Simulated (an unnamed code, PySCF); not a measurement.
Rock-salt KI: how far can PBE be trusted?

Programs: unnamed code, PySCF.

```csv
property,PBE,LDA,r²SCAN,reference,PBE less reference
lattice constant a (Å),7.182,6.818,7.092,–,–
bulk modulus (GPa),10.6,16.0,12.4,12.7,-16.5 %
cohesive energy (eV/atom),2.57,2.95,2.76,2.73,not scored
"band gap (eV), at the measured cell, all with SOC",3.65 (direct),3.28,4.30,6.1*,-2.45 eV
electronic dielectric constant ε∞,2.80,3.12,2.73,2.65*,+5.7 %
static dielectric constant,5.88,5.05,5.00,5.1*,+15.3 %
Born effective charge (magnitude) (e),1.16,1.11,1.12,–,–
zone-centre TO phonon frequency (cm⁻¹),88,115,101,101*,-12.9 %
LO(Γ) frequency (cm⁻¹),127,146,137,–,–
elastic constant C11 (GPa),24.1,40.3,30.4,27.6*,-12.7 %
elastic constant C44 (GPa),3.76,3.57,3.95,3.7*,+1.6 %
polycrystal shear modulus (GPa),5.67,7.35,6.63,–,–
formation enthalpy (eV/atom),-1.503,-1.493,-1.710,-1.699*,+0.196 eV/atom
quasi-harmonic linear expansion coefficient at 300 K (×10⁻⁶/K),65.1,40.6,–,–,–
```

PBE is well off the measurement for the bulk modulus (-16.5 %, at least halved by r²SCAN); band gap (-2.45 eV); elastic constant C11 (-12.7 %); formation enthalpy (+0.196 eV/atom, at least halved by r²SCAN).  In between, or not called against an uncorrected reference: high-frequency dielectric constant (+5.7 %), static dielectric constant (+15.3 %), zone-centre TO phonon frequency (-12.9 %), elastic constant C44 (+1.6 %). Where no measured value is used, PBE differs from r²SCAN by +1.27 % in the lattice constant a; from r²SCAN by +3.6 % in the Born effective charge (magnitude); from r²SCAN by -7.3 % in the zone-centre LO phonon frequency; from r²SCAN by -14.5 % in the Voigt–Reuss–Hill shear modulus; from LDA by +60 % in the quasi-harmonic linear expansion coefficient at 300 K.

A star marks values at room or unstated temperature without corrections; heat and zero-point motion as a rule enlarge cells and lower moduli and gaps.

Low-temperature values still hold zero-point motion unless their source removed it.

Called good within 5.0 % for the bulk modulus.

Called well off beyond 13.3 % for the bulk modulus, 1.07 eV for the band gap, 50 % for the high-frequency dielectric constant, 25 % for the static dielectric constant, 15.0 % for the zone-centre TO phonon frequency, 0.150 eV/atom for the formation enthalpy (bounds picked here from the quality of each reference); against an uncorrected reference the elastic constant C11 is called beyond 10 % where a correction would as a rule widen the miss, else beyond 20 %; against an uncorrected reference the elastic constant C44 is called beyond 10 % where a correction would as a rule widen the miss, else beyond 20 %.

Not scored: cohesive energy (sources at odds).

Spin–orbit coupling is included in the band gaps and left out of the other properties, though iodine is heavy; its size isn't shown.

Differences are worked out from the printed values.

The references are measured values: bulk modulus low temperature, cohesive energy corrected to a static lattice, band gap temperature unstated, high-frequency dielectric constant room temperature, unchecked, static dielectric constant temperature unstated, zone-centre TO phonon frequency temperature unstated, elastic constant C11 temperature unstated, elastic constant C44 temperature unstated, formation enthalpy room temperature, unchecked.

Unless a row names a cell, each level is at its own relaxed cell.

Density-functional gaps are differences of (generalised) Kohn–Sham levels.

The unnamed code's density-functional and Hartree–Fock values are scalar-relativistic unless marked +SOC, with PAW data made under PBE.

References as tabulated in Doll and Stoll (1998), arXiv:cond-mat/9801031; Stupka (2014), arXiv:1601.08107; Oses et al. (2018), arXiv:1811.08464; Aguado et al. (1998), arXiv:cond-mat/9809176 and others.
